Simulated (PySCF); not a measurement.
How well do the runs reproduce experiment for C3H6O?

**Measured values to compare with.**

From Abu-samha, Wang, Carroll, Saethre, Boerve, Phys. Chem. Chem. Phys. 2026 (oxygen 1s photoelectron spectroscopy of gaseous alcohols), for the gas: O 1s binding energy of O4 538.746 eV; C 1s binding energy of C3 292.393 eV.

The runs below try to reproduce these values; the comparison stands at the end.

C3H6O.
SMILES with atom numbers: `[CH2:1]=[CH:2][CH2:3][OH:4]` (hydrogens: H5, H6 on C1; H7 on C2; H8, H9 on C3; H10 on O4)

Structure used (PBE0-D3(BJ)/def2-TZVP), in Å, numbered top down from 1:
```
atom  x, y, z in Å
C1     1.452    0.245    0.513
C2     0.385    0.481   -0.238
C3    -0.704   -0.511   -0.475
O4    -1.974   -0.011   -0.101
H5     2.223    0.991    0.664
H6     1.595   -0.716    0.999
H7     0.251    1.451   -0.713
H8    -0.785   -0.737   -1.542
H9    -0.472   -1.451    0.045
H10   -1.928    0.236    0.827
```

Runs made with PySCF (gas phase, on this PBE0-D3(BJ)/def2-TZVP geometry; non-relativistic but for the core-level run):

| level | job | basis functions | wall time |
| --- | --- | --- | --- |
| delta-SCF UKS SCAN, pcX-3 on the ionised atom, pcseg-2 elsewhere, spin-free X2C | ΔSCF core ionisation, 4 holes | 258 | 59 s |

Hardware: Arm Neoverse V1, one thread (shared host).

## Comparison

**Core binding energies.** Delta-SCF UKS SCAN, pcX-3 on the ionised atom, pcseg-2 elsewhere, spin-free X2C (PySCF).

| level and atom | computed (eV) | measured (eV) | computed − measured (eV) |
| --- | --- | --- | --- |
| O 1s, O4 | 538.65 | 538.746 | -0.10 |
| C 1s, C3 | 292.28 | 292.393 | -0.11 |

Sources, in the order of the opening: Abu-samha, Wang, Carroll, Saethre, Boerve, Phys. Chem. Chem. Phys. 2026 (oxygen 1s photoelectron spectroscopy of gaseous alcohols). Against the first value of each row the mean signed difference is -0.11 eV and the largest in size -0.11 eV. The computed values are vertical, without vibrational structure; measured positions hang on the energy calibration. 

The geometry is computed, not the measured one. Where a level misses, the cause wasn't examined.
